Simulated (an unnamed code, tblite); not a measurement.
# The cluster IrO2+: which spin state is lowest

Aim: set other spin states of the cluster IrO2+ against its singlet, on many levels of theory.

Computed with the unnamed code, Gaussian basis. Level: as each input shows.

Plan: triplet, relaxed (GFN1-xTB, GFN2-xTB, PBE0-D4/def2-TZVP, PBE-D4/def2-TZVP, r2SCAN-D4/def2-TZVP, revPBE-D4/def2-TZVP, CAM-B3LYP-D4/def2-TZVP, HF/def2-TZVP, LDA/def2-TZVP, r2SCAN0-D4/def2-TZVP, CCSD(T)/def2-TZVPP, MP2/def2-TZVP, RPA/def2-TZVP); quintet, relaxed (GFN1-xTB, GFN2-xTB, PBE0-D4/def2-TZVP, PBE-D4/def2-TZVP, r2SCAN-D4/def2-TZVP, revPBE-D4/def2-TZVP, CAM-B3LYP-D4/def2-TZVP, HF/def2-TZVP, LDA/def2-TZVP, r2SCAN0-D4/def2-TZVP, CCSD(T)/def2-TZVPP, MP2/def2-TZVP, RPA/def2-TZVP); broken-symmetry singlet, at the geometry of the singlet (PBE0-D4/def2-TZVP, PBE-D4/def2-TZVP, r2SCAN-D4/def2-TZVP); the singlet's energies come from earlier runs.

### 1 The structure

The geometry is that of the singlet, from an earlier relaxation (B3LYP-D4/def2-TZVP). At that level it is the lowest of the isomers that a small search found.

3 atoms, charge 1, spin multiplicity 1.

Atoms are counted from 1 here; the program's logs count them from 0.

Bond lengths: Ir1–O2 1.671 Å, Ir1–O3 1.671 Å. Angles: O2–Ir1–O3 143.6°.

Ir takes a core potential in the def2 sets. No spin-orbit coupling is included. The ion is computed in the gas phase, without counter-ions or solvent.

### 2 Relaxing the triplet

Input file in.yaml:

```yaml
crystal:
  periodic: [false, false, false]
  atoms:
    - {symbol: Ir, position_ang: [-0.147381, -0.313430, 0.030552]}
    - {symbol: O, position_ang: [1.509879, -0.519931, -0.028836]}
    - {symbol: O, position_ang: [-1.362498, 0.833362, -0.001716]}
basis:
  gaussian: {orbitals: def2-TZVP}
total_charge: 1
magnetization: {spin_polarized: true, initial_magnetization: 2}
hamiltonian: {xc: {name: B3LYP}, dispersion: d4}
scf: {omitted_lower_state_checks: [starts]}
output: {orbitals: {seedname: orbitals}}
relax: {f_tol: 0.02, max_steps: 100}
```

Started as:

```console
dft run in.yaml --threads 4 --pin off --events-out ev --progress --plain --max-ram 3916MiB
```

Output (excerpt; [...] marks lines left out):

```text
Functional definition: B3LYP
  name "B3LYP"
  cite "Stephens, Devlin, Chabalowski & Frisch, J. Phys. Chem. 98, 11623 (1994) doi:10.1021/j100096a001"
  cite "Becke, Phys. Rev. A 38, 3098 (1988) doi:10.1103/PhysRevA.38.3098"
  cite "Lee, Yang & Parr, Phys. Rev. B 37, 785 (1988) doi:10.1103/PhysRevB.37.785"
  cite "Vosko, Wilk & Nusair, Can. J. Phys. 58, 1200 (1980) doi:10.1139/p80-159"
[...]
694 factors; their error is unknown
[...]
mean field -6923.51403692 eV, -254.4344479303 hartree, gradient 2.4e-6 eV, S^2 2.004872; 0 other end points of the search recorded, 0 dependent functions left out
[...]
reference -6923.51422882 eV, -254.4344549827 hartree; 17, 15 occupied and 85, 87 virtual orbitals, 694 factors
[...]
694 factors; their error is unknown
mean field -6923.61712241 eV, -254.4382362522 hartree, gradient 7.6e-6 eV, S^2 2.011742; 0 other end points of the search recorded, 0 dependent functions left out
[...]
reference -6923.61731225 eV, -254.4382432289 hartree; 17, 15 occupied and 85, 87 virtual orbitals, 694 factors
Total energy: -6923.68903247 eV, -254.4408788983 hartree
Atom 0 at    -0.199922    -0.425168     0.041444 Å, force     0.003397     0.007224    -0.000704 eV/Å
Atom 1 at     1.477490    -0.436425    -0.033728 Å, force    -0.017168     0.003676     0.000498 eV/Å
Atom 2 at    -1.277568     0.861594    -0.007716 Å, force     0.013771    -0.010900     0.000206 eV/Å
Dipole moment:    -0.147267    -0.313187     0.030528 e Å
Checks for a lower state left out: starts
```

Run time: 13 s. Hardware: 4 threads of Arm Neoverse V1, shared host.

The steps of the relaxation:

```csv
step,energy from step 1 (eV),largest force component (eV/Å)
1,0.0000,1.1997
2,-0.0590,0.4567
3,-0.0964,0.5985
4,-0.1039,0.0172
```

Close pairs (by a distance rule), those that changed most:

| bond | before (Å) | after (Å) | change (Å) |
| --- | --- | --- | --- |
| Ir1–O2 | 1.671 | 1.679 | +0.008 |
| Ir1–O3 | 1.671 | 1.679 | +0.008 |

### 3 Triplet, GFN1-xTB

Tight binding, by tblite at 300 K electronic temperature and without a spin-polarisation term:

```python
tblite.interface.Calculator('GFN1-xTB', numbers, positions, charge=1, uhf=2).singlepoint()
```

Energy -342.1899 eV.

### 4 Triplet, GFN2-xTB

Tight binding, by tblite at 300 K electronic temperature and without a spin-polarisation term:

```python
tblite.interface.Calculator('GFN2-xTB', numbers, positions, charge=1, uhf=2).singlepoint()
```

Energy -304.5253 eV.

### 5 Triplet, PBE0-D4/def2-TZVP

start.molden holds the orbitals of an earlier run on this state, given as this run's starting guess.

Input file in.yaml:

```yaml
crystal:
  periodic: [false, false, false]
  atoms:
    - {symbol: Ir, position_ang: [-0.199922, -0.425168, 0.041444]}
    - {symbol: O, position_ang: [1.477490, -0.436425, -0.033728]}
    - {symbol: O, position_ang: [-1.277568, 0.861594, -0.007716]}
basis:
  gaussian: {orbitals: def2-TZVP, initial_orbitals: start.molden}
total_charge: 1
magnetization: {spin_polarized: true, initial_magnetization: 2}
hamiltonian: {xc: pbe0, dispersion: d4}
output: {orbitals: {seedname: orbitals}}
```

The command is unchanged.

Output (excerpt; [...] marks lines left out):

```text
Functional definition: PBE0
  name "PBE0"
  cite "Adamo & Barone, J. Chem. Phys. 110, 6158 (1999) doi:10.1063/1.478522"
  cite "Perdew, Burke & Ernzerhof, Phys. Rev. Lett. 77, 3865 (1996) doi:10.1103/PhysRevLett.77.3865"
  parent pbe
[...]
713 factors; their error is unknown
[...]
mean field -6917.97350031 eV, -254.2308369655 hartree, gradient 3.3e-6 eV, S^2 2.014380; 7 other end points of the search recorded, 0 dependent functions left out
reference -6917.97352622 eV, -254.2308379176 hartree; 17, 15 occupied and 85, 87 virtual orbitals, 713 factors
Total energy: -6918.00956815 eV, -254.2321624341 hartree
```

It took 6 s on 4 threads of Arm Neoverse V1, shared host.

HOMO -16.02 eV, LUMO -13.10 eV (over both spins); ⟨S²⟩ 2.014 (pure: 2.00).

### 6 Triplet, PBE-D4/def2-TZVP

in.yaml, as its differences from that of step 5:

```diff
@@ -10,3 +10,4 @@
 magnetization: {spin_polarized: true, initial_magnetization: 2}
-hamiltonian: {xc: pbe0, dispersion: d4}
+hamiltonian: {xc: pbe, dispersion: d4}
+scf: {omitted_lower_state_checks: [starts]}
 output: {orbitals: {seedname: orbitals}}
```

The command is unchanged.

Output (excerpt; [...] marks lines left out):

```text
Functional definition: PBE
  name "PBE"
  cite "Perdew, Burke & Ernzerhof, Phys. Rev. Lett. 77, 3865 (1996) doi:10.1103/PhysRevLett.77.3865"
  parent pbe
[...]
654 factors; their error is unknown
[...]
mean field -6921.05009472 eV, -254.3438997247 hartree, gradient 3.3e-6 eV, S^2 2.002959; 0 other end points of the search recorded, 0 dependent functions left out
reference -6921.05012982 eV, -254.3439010147 hartree; 17, 15 occupied and 85, 87 virtual orbitals, 654 factors
Total energy: -6921.09342023 eV, -254.3454919077 hartree
Checks for a lower state left out: starts
```

It took 1.1 s on 4 threads of Arm Neoverse V1, shared host.

Report: HOMO -14.51 eV, LUMO -14.30 eV (over both spins); ⟨S²⟩ 2.003 (pure: 2.00).

### 7 Triplet, r2SCAN-D4/def2-TZVP

in.yaml, as its differences from that of step 6:

```diff
@@ -10,3 +10,3 @@
 magnetization: {spin_polarized: true, initial_magnetization: 2}
-hamiltonian: {xc: pbe, dispersion: d4}
+hamiltonian: {xc: r2scan, dispersion: d4}
 scf: {omitted_lower_state_checks: [starts]}
```

Launched as before.

Output (excerpt; [...] marks lines left out):

```text
Functional definition: r2SCAN
  name "r2SCAN"
  cite "Furness, Kaplan, Ning, Perdew & Sun, J. Phys. Chem. Lett. 11, 8208 (2020) doi:10.1021/acs.jpclett.0c02405"
  cite "Furness, Kaplan, Ning, Perdew & Sun, J. Phys. Chem. Lett. 11, 9248 (2020) doi:10.1021/acs.jpclett.0c03077"
  parent r2scan
[...]
654 factors; their error is unknown
[...]
mean field -6922.75862728 eV, -254.4066871384 hartree, gradient 1.7e-5 eV, S^2 2.006746; 0 other end points of the search recorded, 0 dependent functions left out
reference -6922.75863980 eV, -254.4066875982 hartree; 17, 15 occupied and 85, 87 virtual orbitals, 654 factors
Total energy: -6922.76760128 eV, -254.4070169266 hartree
Checks for a lower state left out: starts
```

It took 2.8 s on 4 threads of Arm Neoverse V1, shared host.

Report: HOMO -15.01 eV, LUMO -14.02 eV (over both spins); ⟨S²⟩ 2.007 (pure: 2.00).

### 8 Triplet, revPBE-D4/def2-TZVP

in.yaml, as its differences from that of step 7:

```diff
@@ -10,3 +10,3 @@
 magnetization: {spin_polarized: true, initial_magnetization: 2}
-hamiltonian: {xc: r2scan, dispersion: d4}
+hamiltonian: {xc: {name: revPBE}, dispersion: d4}
 scf: {omitted_lower_state_checks: [starts]}
```

Launched as before.

Output (excerpt; [...] marks lines left out):

```text
Functional definition: revPBE
  name "revPBE"
  cite "Zhang & Yang, Phys. Rev. Lett. 80, 890 (1998) doi:10.1103/PhysRevLett.80.890"
  cite "Perdew, Burke & Ernzerhof, Phys. Rev. Lett. 77, 3865 (1996) doi:10.1103/PhysRevLett.77.3865"
[...]
654 factors; their error is unknown
[...]
mean field -6925.06998585 eV, -254.4916279988 hartree, gradient 2.5e-6 eV, S^2 2.003193; 0 other end points of the search recorded, 0 dependent functions left out
reference -6925.07002966 eV, -254.4916296091 hartree; 17, 15 occupied and 85, 87 virtual orbitals, 654 factors
Total energy: -6925.18942012 eV, -254.4960171275 hartree
Checks for a lower state left out: starts
```

Run time: 1.1 s. Hardware: 4 threads of Arm Neoverse V1, shared host.

HOMO -14.43 eV, LUMO -14.18 eV (over both spins); ⟨S²⟩ 2.003 (pure: 2.00).

### 9 Triplet, CAM-B3LYP-D4/def2-TZVP

in.yaml, as its differences from that of step 8:

```diff
@@ -10,3 +10,3 @@
 magnetization: {spin_polarized: true, initial_magnetization: 2}
-hamiltonian: {xc: {name: revPBE}, dispersion: d4}
+hamiltonian: {xc: {name: CAM-B3LYP}, dispersion: d4}
 scf: {omitted_lower_state_checks: [starts]}
```

Same command.

Output (excerpt; [...] marks lines left out):

```text
Functional definition: CAM-B3LYP
  name "CAM-B3LYP"
  cite "Yanai, Tew & Handy, Chem. Phys. Lett. 393, 51 (2004) doi:10.1016/j.cplett.2004.06.011"
  cite "Iikura, Tsuneda, Yanai & Hirao, J. Chem. Phys. 115, 3540 (2001) doi:10.1063/1.1383587"
  cite "Becke, Phys. Rev. A 38, 3098 (1988) doi:10.1103/PhysRevA.38.3098"
  cite "Lee, Yang & Parr, Phys. Rev. B 37, 785 (1988) doi:10.1103/PhysRevB.37.785"
[...]
694 factors; their error is unknown
135 factors; integrals over basis functions are off by at most 4.3e-4 eV
[...]
mean field -6919.53885865 eV, -254.2883628237 hartree, gradient 2.1e-5 eV, S^2 2.021982; 0 other end points of the search recorded, 0 dependent functions left out
reference -6919.53895104 eV, -254.2883662187 hartree; 17, 15 occupied and 85, 87 virtual orbitals, 694 factors
Total energy: -6919.57590805 eV, -254.2897243637 hartree
Checks for a lower state left out: starts
```

It took 3.4 s on 4 threads of Arm Neoverse V1, shared host.

From the report: HOMO -17.45 eV, LUMO -11.95 eV (over both spins); ⟨S²⟩ 2.022 (pure: 2.00).

### 10 Triplet, HF/def2-TZVP

in.yaml, as its differences from that of step 9:

```diff
@@ -10,3 +10,3 @@
 magnetization: {spin_polarized: true, initial_magnetization: 2}
-hamiltonian: {xc: {name: CAM-B3LYP}, dispersion: d4}
+hamiltonian: {xc: hf}
 scf: {omitted_lower_state_checks: [starts]}
```

The command is unchanged.

Output (excerpt; [...] marks lines left out):

```text
Functional definition: HF
  name "HF"
  cite "Fock, Z. Phys. 61, 126 (1930) doi:10.1007/BF01340294"
  parent pbe
[...]
892 factors; their error is unknown
[...]
mean field -6878.83360941 eV, -252.7924725048 hartree, gradient 5.4e-6 eV, S^2 2.921533; 1 other end points of the search recorded, 0 dependent functions left out
reference -6878.83360941 eV, -252.7924725048 hartree; 17, 15 occupied and 85, 87 virtual orbitals, 892 factors
Total energy: -6878.83360941 eV, -252.7924725048 hartree
Checks for a lower state left out: starts
```

It took 1.6 s on 4 threads of Arm Neoverse V1, shared host.

HOMO -19.48 eV, LUMO -7.37 eV (over both spins); ⟨S²⟩ 2.922 (pure: 2.00); the next solution that the search met lies 0.133 eV higher. Doubts: spin contamination.

### 11 Triplet, LDA/def2-TZVP

in.yaml, as its differences from that of step 10:

```diff
@@ -10,3 +10,3 @@
 magnetization: {spin_polarized: true, initial_magnetization: 2}
-hamiltonian: {xc: hf}
+hamiltonian: {xc: lda}
 scf: {omitted_lower_state_checks: [starts]}
```

Launched as before.

Output (excerpt; [...] marks lines left out):

```text
Functional definition: SPW92
  name "SPW92"
  cite "Dirac, Proc. Camb. Phil. Soc. 26, 376 (1930) doi:10.1017/S0305004100016108"
  cite "Slater, Phys. Rev. 81, 385 (1951) doi:10.1103/PhysRev.81.385"
  cite "Perdew & Wang, Phys. Rev. B 45, 13244 (1992) doi:10.1103/PhysRevB.45.13244"
[...]
654 factors; their error is unknown
[...]
mean field -6890.61549217 eV, -253.2254487105 hartree, gradient 1.5e-5 eV, S^2 2.001709; 0 other end points of the search recorded, 0 dependent functions left out
reference -6890.61552240 eV, -253.2254498214 hartree; 17, 15 occupied and 85, 87 virtual orbitals, 654 factors
Total energy: -6890.61552240 eV, -253.2254498214 hartree
Checks for a lower state left out: starts
```

Run time: 0.55 s. Hardware: 4 threads of Arm Neoverse V1, shared host.

From the report: HOMO -14.71 eV, LUMO -14.74 eV (over both spins; with the spin held, an empty level of the minority spin lies below the top filled one); ⟨S²⟩ 2.002 (pure: 2.00).

### 12 Triplet, r2SCAN0-D4/def2-TZVP

in.yaml, as its differences from that of step 11:

```diff
@@ -10,3 +10,3 @@
 magnetization: {spin_polarized: true, initial_magnetization: 2}
-hamiltonian: {xc: lda}
+hamiltonian: {xc: {name: r2SCAN0}, dispersion: d4}
 scf: {omitted_lower_state_checks: [starts]}
```

The command is unchanged.

Output (excerpt; [...] marks lines left out):

```text
Functional definition: r2SCAN0
  name "r2SCAN0"
  cite "Bursch, Neugebauer, Ehlert & Grimme, J. Chem. Phys. 156, 134105 (2022) doi:10.1063/5.0086040"
  cite "Furness, Kaplan, Ning, Perdew & Sun, J. Phys. Chem. Lett. 11, 8208 (2020) doi:10.1021/acs.jpclett.0c02405"
  cite "Furness, Kaplan, Ning, Perdew & Sun, J. Phys. Chem. Lett. 11, 9248 (2020) doi:10.1021/acs.jpclett.0c03077"
  parent r2scan
[...]
713 factors; their error is unknown
[...]
mean field -6919.08207723 eV, -254.2715764161 hartree, gradient 3.3e-6 eV, S^2 2.025445; 0 other end points of the search recorded, 0 dependent functions left out
reference -6919.08208702 eV, -254.2715767756 hartree; 17, 15 occupied and 85, 87 virtual orbitals, 713 factors
Total energy: -6919.09311094 eV, -254.2719818971 hartree
Checks for a lower state left out: starts
```

Run time: 7 s. Hardware: 4 threads of Arm Neoverse V1, shared host.

Report: HOMO -16.42 eV, LUMO -12.89 eV (over both spins); ⟨S²⟩ 2.025 (pure: 2.00).

### 13 Triplet, CCSD(T)/def2-TZVPP

Input file in.yaml:

```yaml
crystal:
  periodic: [false, false, false]
  atoms:
    - {symbol: Ir, position_ang: [-0.199922, -0.425168, 0.041444]}
    - {symbol: O, position_ang: [1.477490, -0.436425, -0.033728]}
    - {symbol: O, position_ang: [-1.277568, 0.861594, -0.007716]}
basis:
  gaussian: {orbitals: def2-TZVPP, initial_orbitals: start.molden}
total_charge: 1
magnetization: {spin_polarized: true, initial_magnetization: 2}
correlation: {method: ccsd_t}
scf: {omitted_lower_state_checks: [starts, cluster_reference]}
output: {orbitals: {seedname: orbitals}}
```

The command is unchanged.

Output (excerpt; [...] marks lines left out):

```text
Functional definition: HF
  name "HF"
  cite "Fock, Z. Phys. 61, 126 (1930) doi:10.1007/BF01340294"
  parent pbe
[...]
791 factors; integrals over basis functions are off by at most 7.1e-4 eV
[...]
mean field -6879.06055623 eV, -252.8008126467 hartree, gradient 3.1e-6 eV, S^2 2.916354; 1 other end points of the search recorded, 0 dependent functions left out
[...]
second order -25.44410146 eV of doubles, -0.00000000 eV of singles
cycle   1  -23.67683502 eV  change     1.8e0 eV  update   2.2e-1
[...]
cycle  23  -25.73429328 eV  change   -2.9e-6 eV  update   1.1e-5
perturbative correction -1.50291396 eV, -0.0552310693 hartree
WARN: in the space of 9 natural orbitals, full CI finds another state of this spin 1.299 eV below this run's state, or below the method's energy where it doesn't find this run's state
Total energy: -6906.29776346 eV, -253.8017615505 hartree
Checks for a lower state left out: starts, cluster_reference
```

It took 16 s on 4 threads of Arm Neoverse V1, shared host; peak memory 1 GiB.

Report: Hartree-Fock HOMO -19.49 eV, LUMO -7.40 eV (over both spins); ⟨S²⟩ 2.916 (pure: 2.00); T1 0.085; the next solution that the search met lies 0.073 eV higher. Doubts: state flagged by the program, large T1 diagnostic, spin contamination.

(Part 1 of 3 ends here.)
